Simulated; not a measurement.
**NO+ (triplet): the correlation ladder at distance N1–O2 = 1.016 Å, 6-31G**

Aim: climb from Hartree-Fock through coupled cluster and multireference methods for NO+ (triplet) at one geometry and basis, and see what each rung misses.

Method: 6-31G, core rule «outside noble gas», up to 2 orbitals frozen; program: unnamed code, Gaussian basis.

The runs, in order: UHF; CCSD(T) on ROHF; CCSD(T) on UHF; BCCD(T) on ROHF; CISD as a restricted active space (open shells left free, so some higher excitations enter); CCSDT(Q) on ROHF; CCSDT(Q) on UHF; CISDTQ; CCSDTQ on ROHF; CCSDTQ on UHF; CASSCF and MRCISD+Q, 4 electrons in 4 orbitals; CASSCF and NEVPT2, 4 electrons in 4 orbitals; CASSCF and MRCISD+Q, 10 electrons in 8 orbitals; CASSCF and NEVPT2, 10 electrons in 8 orbitals; Full CI; Full CI in the symmetry of the determinant.

32 further runs of the same task are left out: 3 for a known fault of the program, 27 that didn't finish, 2 set aside as unsound or not needed. Runs told in other sessions of the task aren't counted.

## (1) The geometry

The geometry derives from a PBE0/def2-TZVP stationary point (not a proven minimum). One bond is set to the value named and the two fragments are kept rigid.

2 atoms, charge 1, spin multiplicity 3.

Atoms are counted from 1 here; the program's logs count them from 0.

Bond lengths: N1–O2 1.016 Å.

In the tables R marks a restricted open-shell determinant and U an unrestricted one; 'pair' is the active space of 4 electrons in 4 orbitals; 'valence' is the active space of 10 electrons in 8 orbitals; energies count from the table's Hartree-Fock row.

## (2) UHF

The input, in.yaml:

```yaml
crystal:
  periodic: [false, false, false]
  atoms:
    - {symbol: N, position_ang: [0.000000, 0.000000, 0.000000]}
    - {symbol: O, position_ang: [0.000000, 0.000000, 1.016000]}
basis:
  gaussian: {orbitals: 6-31G}
total_charge: 1
magnetization: {spin_polarized: true, initial_magnetization: 2}
hamiltonian: {xc: hf}
output: {orbitals: {seedname: orbitals}}
```

Launch:

```
$ dft run in.yaml --threads 1 --pin off --events-out ev --progress --plain --max-ram 2393MiB
```

The program printed:

```text
Functional definition: HF
  name "HF"
  cite "Fock, Z. Phys. 61, 126 (1930) doi:10.1007/BF01340294"
  parent pbe
  exchange = exact_x
  correlation = 0
212 factors; integrals over basis functions are off by at most 1.4e-4 eV
mean field evaluation 1: about -3495.1702 eV, gradient 2.4e1 eV
mean field evaluation 2: about -3495.2176 eV, gradient 2.4e1 eV
mean field evaluation 4: about -3497.3744 eV, gradient 3.2e0 eV
mean field evaluation 8: about -3497.9039 eV, gradient 7.7e-1 eV
mean field evaluation 16: about -3496.5193 eV, gradient 3.0e0 eV
mean field evaluation 32: about -3494.4583 eV, gradient 1.5e1 eV
mean field evaluation 64: about -3497.5198 eV, gradient 2.2e0 eV
mean field -3497.94052355 eV, -128.5469432514 hartree, gradient 2.9e-5 eV, S^2 2.177020; 0 other end points of the search recorded, 0 dependent functions left out
reference -3497.94052355 eV, -128.5469432514 hartree; 8, 6 occupied and 10, 12 virtual orbitals, 212 factors
Total energy: -3497.94052355 eV, -128.5469432514 hartree
```

Wall time 3.9 s (1 thread of AMD EPYC 7B13, shared host).

From the report: ⟨S²⟩ of the determinant 2.177 (pure triplet: 2.00).

## (3) CCSD(T) on ROHF

The input, in.yaml:

```yaml
crystal:
  periodic: [false, false, false]
  atoms:
    - {symbol: N, position_ang: [0.000000, 0.000000, 0.000000]}
    - {symbol: O, position_ang: [0.000000, 0.000000, 1.016000]}
basis:
  gaussian: {orbitals: 6-31G}
total_charge: 1
magnetization: {spin_polarized: false, initial_magnetization: 2}
correlation: {method: ccsd_t, electrons: outside_noble_gas}
output: {forces: true}
```

Same command.

The program printed (excerpt; [...] marks lines left out):

```text
Functional definition: HF
  name "HF"
  cite "Fock, Z. Phys. 61, 126 (1930) doi:10.1007/BF01340294"
  parent pbe
[...]
212 factors; integrals over basis functions are off by at most 1.4e-4 eV
[...]
mean field -3497.51921539 eV, -128.5314604620 hartree, gradient 2.3e-6 eV, S^2 2.000000; 8 other end points of the search recorded, 0 dependent functions left out
[...]
determinant -3497.51921539 eV, -128.5314604620 hartree, with singles and doubles -3503.08917616 eV, -128.7361527449 hartree
determinant -3496.57954401 eV, -128.4969281758 hartree, with singles and doubles -3501.00467413 eV, -128.6595487081 hartree
determinant -3495.40778078 eV, -128.4538666713 hartree, with singles and doubles -3499.70943954 eV, -128.6119497148 hartree
2 core orbitals not correlated: weight in the atoms' cores, before any rotation towards them, 1.000 or more for the frozen orbitals, at most 0.000 for the correlated occupied ones
reference -3497.51921539 eV, -128.5314604620 hartree; 6, 4 occupied and 10, 12 virtual orbitals, 212 factors
second order -5.28195512 eV of doubles, -0.10903193 eV of singles
cycle   1  -5.56955711 eV  change    4.0e-4 eV  update   2.5e-3
[...]
cycle  10  -5.57229836 eV  change   -1.1e-6 eV  update   1.4e-6
perturbative correction -0.13012673 eV, -0.0047820693 hartree
[...]
Total energy: -3503.22164049 eV, -128.7410207190 hartree
Atom 0 at     0.000000     0.000000     0.000000 Å, force    -0.000000    -0.000000   -31.715649 eV/Å
Atom 1 at     0.000000     0.000000     1.016000 Å, force     0.000000     0.000000    31.715649 eV/Å
Dipole moment:     0.000000     0.000000    -0.398316 e Å
```

Run time: 0.91 s. Hardware: 1 thread of AMD EPYC 7B13, shared host.

From the report: correlation -5.7024 eV; T1 0.036; largest double amplitude 0.13.

## (4) CCSD(T) on UHF

Changes to in.yaml since step 3:

```diff
@@ -8,3 +8,3 @@
 total_charge: 1
-magnetization: {spin_polarized: false, initial_magnetization: 2}
+magnetization: {spin_polarized: true, initial_magnetization: 2}
 correlation: {method: ccsd_t, electrons: outside_noble_gas}
```

The command is unchanged.

The program printed (excerpt; [...] marks lines left out):

```text
Functional definition: HF
  name "HF"
  cite "Fock, Z. Phys. 61, 126 (1930) doi:10.1007/BF01340294"
  parent pbe
[...]
212 factors; integrals over basis functions are off by at most 1.4e-4 eV
[...]
mean field -3497.94052355 eV, -128.5469432514 hartree, gradient 1.8e-6 eV, S^2 2.177020; 9 other end points of the search recorded, 0 dependent functions left out
determinant -3497.94052355 eV, -128.5469432514 hartree, with singles and doubles -3503.10522606 eV, -128.7367425677 hartree
determinant -3496.64836950 eV, -128.4994574656 hartree, with singles and doubles -3501.00709536 eV, -128.6596376868 hartree
determinant -3495.54909397 eV, -128.4590598353 hartree, with singles and doubles -3499.71524294 eV, -128.6121629859 hartree
2 core orbitals not correlated: weight in the atoms' cores, before any rotation towards them, 1.000 or more for the frozen orbitals, at most 0.000 for the correlated occupied ones
reference -3497.94052355 eV, -128.5469432514 hartree; 6, 4 occupied and 10, 12 virtual orbitals, 212 factors
second order -4.52409872 eV of doubles, -0.00000000 eV of singles
cycle   1  -5.16915975 eV  change   -4.5e-3 eV  update   4.0e-3
[...]
cycle  11  -5.18042213 eV  change    3.1e-7 eV  update   7.5e-7
perturbative correction -0.10322167 eV, -0.0037933263 hartree
[...]
Total energy: -3503.22416735 eV, -128.7411135794 hartree
Atom 0 at     0.000000     0.000000     0.000000 Å, force     0.000000    -0.000000   -31.729094 eV/Å
Atom 1 at     0.000000     0.000000     1.016000 Å, force     0.000000     0.000000    31.729094 eV/Å
Dipole moment:    -0.000000     0.000000    -0.397038 e Å
```

Run time: 0.88 s. Hardware: 1 thread of AMD EPYC 7B13, shared host.

From the report: ⟨S²⟩ of the determinant 2.177 (pure triplet: 2.00); correlation -5.2836 eV; T1 0.054; largest double amplitude 0.13.

## (5) BCCD(T) on ROHF

The input, in.yaml:

```yaml
crystal:
  periodic: [false, false, false]
  atoms:
    - {symbol: N, position_ang: [0.000000, 0.000000, 0.000000]}
    - {symbol: O, position_ang: [0.000000, 0.000000, 1.016000]}
basis:
  gaussian: {orbitals: 6-31G}
total_charge: 1
magnetization: {spin_polarized: false, initial_magnetization: 2}
correlation: {method: bccd_t, electrons: outside_noble_gas}
```

The command is unchanged.

The program printed (excerpt; [...] marks lines left out):

```text
Functional definition: HF
  name "HF"
  cite "Fock, Z. Phys. 61, 126 (1930) doi:10.1007/BF01340294"
  parent pbe
[...]
212 factors; integrals over basis functions are off by at most 1.4e-4 eV
[...]
mean field -3497.51921539 eV, -128.5314604620 hartree, gradient 2.3e-6 eV, S^2 2.000000; 8 other end points of the search recorded, 0 dependent functions left out
[...]
determinant -3497.51921539 eV, -128.5314604620 hartree, with singles and doubles -3503.08917616 eV, -128.7361527449 hartree
determinant -3496.57954401 eV, -128.4969281758 hartree, with singles and doubles -3501.00467413 eV, -128.6595487081 hartree
determinant -3495.40778078 eV, -128.4538666713 hartree, with singles and doubles -3499.70943954 eV, -128.6119497148 hartree
2 core orbitals not correlated: weight in the atoms' cores, before any rotation towards them, 1.000 or more for the frozen orbitals, at most 0.000 for the correlated occupied ones
reference -3497.51921539 eV, -128.5314604620 hartree; 6, 4 occupied and 10, 12 virtual orbitals, 212 factors
second order -5.28195512 eV of doubles, -0.10903193 eV of singles
cycle   1  -5.53827826 eV  change    3.2e-2 eV  update   1.7e-2
[...]
cycle  10  -5.53976644 eV  change    9.4e-6 eV  update   6.0e-6
perturbative correction -0.16433489 eV, -0.0060391959 hartree
Total energy: -3503.22331672 eV, -128.7410823195 hartree
```

It took 0.84 s on 1 thread of AMD EPYC 7B13, shared host.

From the report: correlation -5.7041 eV; largest double amplitude 0.12.

## (6) CISD as a restricted active space (open shells left free, so some higher excitations enter)

Changes to in.yaml since step 5:

```diff
@@ -9,2 +9,2 @@
 magnetization: {spin_polarized: false, initial_magnetization: 2}
-correlation: {method: bccd_t, electrons: outside_noble_gas}
+correlation: {active_space: {ras: {orbitals: [4, 2, 10], electrons: 10, max_holes: 2, max_particles: 2}, fixed_orbitals: true}}
```

Launched as before.

The program printed:

```text
Functional definition: HF
  name "HF"
  cite "Fock, Z. Phys. 61, 126 (1930) doi:10.1007/BF01340294"
  parent pbe
  exchange = exact_x
  correlation = 0
212 factors; integrals over basis functions are off by at most 1.4e-4 eV
mean field evaluation 1: about -3494.9796 eV, gradient 3.1e1 eV
mean field evaluation 2: about -3495.0248 eV, gradient 3.1e1 eV
mean field evaluation 4: about -3497.1756 eV, gradient 6.3e0 eV
mean field evaluation 8: about -3497.5185 eV, gradient 2.8e-1 eV
mean field evaluation 16: about -3493.6263 eV, gradient 3.7e1 eV
mean field evaluation 32: about -3497.5192 eV, gradient 6.2e-3 eV
mean field evaluation 64: about -3494.4555 eV, gradient 6.4e0 eV
mean field evaluation 96: about -3496.5795 eV, gradient 1.1e-5 eV
mean field -3497.51921539 eV, -128.5314604620 hartree, gradient 2.3e-6 eV, S^2 2.000000; 7 other end points of the search recorded, 0 dependent functions left out
reference -3497.51921539 eV, -128.5314604620 hartree; 8, 6 occupied and 10, 12 virtual orbitals, 212 factors
state -3502.79557202 eV, -128.7253629918 hartree
Total energy: -3502.79557202 eV, -128.7253629918 hartree
```

Run time: 0.66 s. Hardware: 1 thread of AMD EPYC 7B13, shared host.

From the report: 3,922 determinants.

## (7) CCSDT(Q) on ROHF

Changes to in.yaml since step 6:

```diff
@@ -9,2 +9,2 @@
 magnetization: {spin_polarized: false, initial_magnetization: 2}
-correlation: {active_space: {ras: {orbitals: [4, 2, 10], electrons: 10, max_holes: 2, max_particles: 2}, fixed_orbitals: true}}
+correlation: {method: ccsdt_q, electrons: outside_noble_gas}
```

Launched as before.

The program printed (excerpt; [...] marks lines left out):

```text
Functional definition: HF
  name "HF"
  cite "Fock, Z. Phys. 61, 126 (1930) doi:10.1007/BF01340294"
  parent pbe
[...]
336 factors; integrals over basis functions are off by at most 5.0e-8 eV
[...]
mean field -3497.51931012 eV, -128.5314639430 hartree, gradient 2.3e-6 eV, S^2 2.000000; 8 other end points of the search recorded, 0 dependent functions left out
[...]
determinant -3497.51931012 eV, -128.5314639430 hartree, with singles and doubles -3503.08931355 eV, -128.7361577939 hartree
determinant -3496.57963332 eV, -128.4969314577 hartree, with singles and doubles -3501.00480667 eV, -128.6595535789 hartree
determinant -3495.40787003 eV, -128.4538699509 hartree, with singles and doubles -3499.70957288 eV, -128.6119546151 hartree
2 core orbitals not correlated: weight in the atoms' cores, before any rotation towards them, 1.000 or more for the frozen orbitals, at most 0.000 for the correlated occupied ones
reference -3497.51931012 eV, -128.5314639430 hartree; 6, 4 occupied and 10, 12 virtual orbitals, 336 factors
second order -5.28201391 eV of doubles, -0.10903358 eV of singles
cycle   1  -5.20841733 eV  change    1.9e-1 eV  update   8.4e-2
[...]
cycle  17  -5.72321415 eV  change    1.8e-7 eV  update   7.3e-7
perturbative correction -0.03350484 eV, -0.0012312802 hartree
Total energy: -3503.27602910 eV, -128.7430194637 hartree
```

Run time: 4.3 s. Hardware: 1 thread of AMD EPYC 7B13, shared host.

From the report: correlation -5.7567 eV; T1 0.034; largest double amplitude 0.13.

## (8) CCSDT(Q) on UHF

Changes to in.yaml since step 7:

```diff
@@ -8,3 +8,3 @@
 total_charge: 1
-magnetization: {spin_polarized: false, initial_magnetization: 2}
+magnetization: {spin_polarized: true, initial_magnetization: 2}
 correlation: {method: ccsdt_q, electrons: outside_noble_gas}
```

The command is unchanged.

The program printed (excerpt; [...] marks lines left out):

```text
Functional definition: HF
  name "HF"
  cite "Fock, Z. Phys. 61, 126 (1930) doi:10.1007/BF01340294"
  parent pbe
[...]
336 factors; integrals over basis functions are off by at most 5.0e-8 eV
[...]
mean field -3497.94062320 eV, -128.5469469133 hartree, gradient 1.9e-6 eV, S^2 2.177022; 9 other end points of the search recorded, 0 dependent functions left out
determinant -3497.94062320 eV, -128.5469469133 hartree, with singles and doubles -3503.10536450 eV, -128.7367476552 hartree
determinant -3496.64846036 eV, -128.4994608049 hartree, with singles and doubles -3501.00722487 eV, -128.6596424459 hartree
determinant -3495.54918617 eV, -128.4590632235 hartree, with singles and doubles -3499.71537917 eV, -128.6121679921 hartree
2 core orbitals not correlated: weight in the atoms' cores, before any rotation towards them, 1.000 or more for the frozen orbitals, at most 0.000 for the correlated occupied ones
reference -3497.94062320 eV, -128.5469469133 hartree; 6, 4 occupied and 10, 12 virtual orbitals, 336 factors
second order -4.52414640 eV of doubles, -0.00000000 eV of singles
cycle   1  -4.55299510 eV  change   -2.9e-2 eV  update   9.0e-2
[...]
cycle  18  -5.30403232 eV  change    4.9e-7 eV  update   5.8e-7
perturbative correction -0.03188852 eV, -0.0011718813 hartree
Total energy: -3503.27654404 eV, -128.7430383874 hartree
```

Wall time 3.9 s (1 thread of AMD EPYC 7B13, shared host).

From the report: ⟨S²⟩ of the determinant 2.177 (pure triplet: 2.00); correlation -5.3359 eV; T1 0.052; largest double amplitude 0.13.

## (9) CISDTQ

The input, in.yaml:

```yaml
crystal:
  periodic: [false, false, false]
  atoms:
    - {symbol: N, position_ang: [0.000000, 0.000000, 0.000000]}
    - {symbol: O, position_ang: [0.000000, 0.000000, 1.016000]}
basis:
  gaussian: {orbitals: 6-31G}
total_charge: 1
magnetization: {spin_polarized: false, initial_magnetization: 2}
correlation: {active_space: {ras: {orbitals: [4, 2, 10], electrons: 10, max_holes: 4, max_particles: 4}, fixed_orbitals: true}}
```

Same command.

The program printed:

```text
Functional definition: HF
  name "HF"
  cite "Fock, Z. Phys. 61, 126 (1930) doi:10.1007/BF01340294"
  parent pbe
  exchange = exact_x
  correlation = 0
212 factors; integrals over basis functions are off by at most 1.4e-4 eV
mean field evaluation 1: about -3494.9796 eV, gradient 3.1e1 eV
mean field evaluation 2: about -3495.0248 eV, gradient 3.1e1 eV
mean field evaluation 4: about -3497.1756 eV, gradient 6.3e0 eV
mean field evaluation 8: about -3497.5185 eV, gradient 2.8e-1 eV
mean field evaluation 16: about -3493.6263 eV, gradient 3.7e1 eV
mean field evaluation 32: about -3497.5192 eV, gradient 6.2e-3 eV
mean field evaluation 64: about -3494.4555 eV, gradient 6.4e0 eV
mean field evaluation 96: about -3496.5795 eV, gradient 1.1e-5 eV
mean field -3497.51921539 eV, -128.5314604620 hartree, gradient 2.3e-6 eV, S^2 2.000000; 7 other end points of the search recorded, 0 dependent functions left out
reference -3497.51921539 eV, -128.5314604620 hartree; 8, 6 occupied and 10, 12 virtual orbitals, 212 factors
state -3503.26192306 eV, -128.7425010762 hartree
Total energy: -3503.26192306 eV, -128.7425010762 hartree
```

Run time: 4.7 s. Hardware: 1 thread of AMD EPYC 7B13, shared host.

From the report: 322,600 determinants.

## (10) CCSDTQ on ROHF

Changes to in.yaml since step 9:

```diff
@@ -9,2 +9,2 @@
 magnetization: {spin_polarized: false, initial_magnetization: 2}
-correlation: {active_space: {ras: {orbitals: [4, 2, 10], electrons: 10, max_holes: 4, max_particles: 4}, fixed_orbitals: true}}
+correlation: {method: ccsdtq, electrons: outside_noble_gas}
```

Same command.

The program printed (excerpt; [...] marks lines left out):

```text
Functional definition: HF
  name "HF"
  cite "Fock, Z. Phys. 61, 126 (1930) doi:10.1007/BF01340294"
  parent pbe
[...]
336 factors; integrals over basis functions are off by at most 5.0e-8 eV
[...]
mean field -3497.51931012 eV, -128.5314639430 hartree, gradient 2.3e-6 eV, S^2 2.000000; 8 other end points of the search recorded, 0 dependent functions left out
[...]
determinant -3497.51931012 eV, -128.5314639430 hartree, with singles and doubles -3503.08931355 eV, -128.7361577939 hartree
determinant -3496.57963332 eV, -128.4969314577 hartree, with singles and doubles -3501.00480667 eV, -128.6595535789 hartree
determinant -3495.40787003 eV, -128.4538699509 hartree, with singles and doubles -3499.70957288 eV, -128.6119546151 hartree
2 core orbitals not correlated: weight in the atoms' cores, before any rotation towards them, 1.000 or more for the frozen orbitals, at most 0.000 for the correlated occupied ones
reference -3497.51931012 eV, -128.5314639430 hartree; 6, 4 occupied and 10, 12 virtual orbitals, 336 factors
second order -5.28201391 eV of doubles, -0.10903358 eV of singles
cycle   1  -5.20841733 eV  change    1.9e-1 eV  update   8.5e-2
[...]
cycle  18  -5.75464328 eV  change    5.2e-7 eV  update   6.6e-7
Total energy: -3503.27395339 eV, -128.7429431828 hartree
```

It took 41 s on 1 thread of AMD EPYC 7B13, shared host; peak memory 0.39 GiB.

From the report: correlation -5.7546 eV; T1 0.033; largest double amplitude 0.13.

## (11) CCSDTQ on UHF

Changes to in.yaml since step 10:

```diff
@@ -8,3 +8,3 @@
 total_charge: 1
-magnetization: {spin_polarized: false, initial_magnetization: 2}
+magnetization: {spin_polarized: true, initial_magnetization: 2}
 correlation: {method: ccsdtq, electrons: outside_noble_gas}
```

The command is unchanged.

The program printed (excerpt; [...] marks lines left out):

```text
Functional definition: HF
  name "HF"
  cite "Fock, Z. Phys. 61, 126 (1930) doi:10.1007/BF01340294"
  parent pbe
[...]
336 factors; integrals over basis functions are off by at most 5.0e-8 eV
[...]
mean field -3497.94062320 eV, -128.5469469133 hartree, gradient 1.9e-6 eV, S^2 2.177022; 9 other end points of the search recorded, 0 dependent functions left out
determinant -3497.94062320 eV, -128.5469469133 hartree, with singles and doubles -3503.10536450 eV, -128.7367476552 hartree
determinant -3496.64846036 eV, -128.4994608049 hartree, with singles and doubles -3501.00722487 eV, -128.6596424459 hartree
determinant -3495.54918617 eV, -128.4590632235 hartree, with singles and doubles -3499.71537917 eV, -128.6121679921 hartree
2 core orbitals not correlated: weight in the atoms' cores, before any rotation towards them, 1.000 or more for the frozen orbitals, at most 0.000 for the correlated occupied ones
reference -3497.94062320 eV, -128.5469469133 hartree; 6, 4 occupied and 10, 12 virtual orbitals, 336 factors
second order -4.52414640 eV of doubles, -0.00000000 eV of singles
cycle   1  -4.55299510 eV  change   -2.9e-2 eV  update   9.0e-2
[...]
cycle  18  -5.33410718 eV  change    5.1e-7 eV  update   1.2e-6
Total energy: -3503.27473039 eV, -128.7429717368 hartree
```

It took 41 s on 1 thread of AMD EPYC 7B13, shared host; peak memory 0.39 GiB.

From the report: ⟨S²⟩ of the determinant 2.177 (pure triplet: 2.00); correlation -5.3341 eV; T1 0.053; largest double amplitude 0.13.

## (12) CASSCF and MRCISD+Q, 4 electrons in 4 orbitals

The input, in.yaml:

```yaml
crystal:
  periodic: [false, false, false]
  atoms:
    - {symbol: N, position_ang: [0.000000, 0.000000, 0.000000]}
    - {symbol: O, position_ang: [0.000000, 0.000000, 1.016000]}
basis:
  gaussian: {orbitals: 6-31G}
total_charge: 1
magnetization: {spin_polarized: false, initial_magnetization: 2}
correlation: {method: fic_mrcisd_q, electrons: outside_noble_gas, active_space: {window: {electrons: 4, orbitals: 4}}}
```

Same command.

The program printed (excerpt; [...] marks lines left out):

```text
Functional definition: HF
  name "HF"
  cite "Fock, Z. Phys. 61, 126 (1930) doi:10.1007/BF01340294"
  parent pbe
[...]
212 factors; integrals over basis functions are off by at most 1.4e-4 eV
[...]
mean field -3497.51921539 eV, -128.5314604620 hartree, gradient 2.3e-6 eV, S^2 2.000000; 7 other end points of the search recorded, 0 dependent functions left out
reference -3497.51921539 eV, -128.5314604620 hartree; 8, 6 occupied and 10, 12 virtual orbitals, 212 factors
state -3498.92942570 eV, -128.5832847348 hartree
contracted CI cycle   1: correlation 0.00000000 eV, 0.0000000000 hartree, residual 1.93e1 eV
contracted CI cycle   2: correlation -3.73394854 eV, -0.1372200779 hartree, residual 3.53e0 eV
contracted CI cycle   3: correlation -3.91841819 eV, -0.1439992125 hartree, residual 1.17e0 eV
contracted CI cycle   4: correlation -3.94359316 eV, -0.1449243755 hartree, residual 5.06e-1 eV
contracted CI cycle   5: correlation -3.94997323 eV, -0.1451588388 hartree, residual 3.07e-1 eV
contracted CI cycle   6: correlation -3.95183182 eV, -0.1452271408 hartree, residual 1.25e-1 eV
contracted CI cycle   7: correlation -3.95216092 eV, -0.1452392348 hartree, residual 4.60e-2 eV
contracted CI cycle   8: correlation -3.95219939 eV, -0.1452406487 hartree, residual 1.41e-2 eV
contracted CI cycle   9: correlation -3.95220231 eV, -0.1452407559 hartree, residual 3.79e-3 eV
contracted CI cycle  10: correlation -3.95220250 eV, -0.1452407631 hartree, residual 8.16e-4 eV
state -3498.92942570 eV, -128.5832847348 hartree; corrected -3503.12234010 eV, -128.7373714969 hartree
Total energy: -3503.12234010 eV, -128.7373714969 hartree
```

Run time: 0.66 s. Hardware: 1 thread of AMD EPYC 7B13, shared host.

From the report: 10 determinants; active occupations 1.90, 1.00, 1.00, 0.10.

(Part 1 of 2 ends here.)
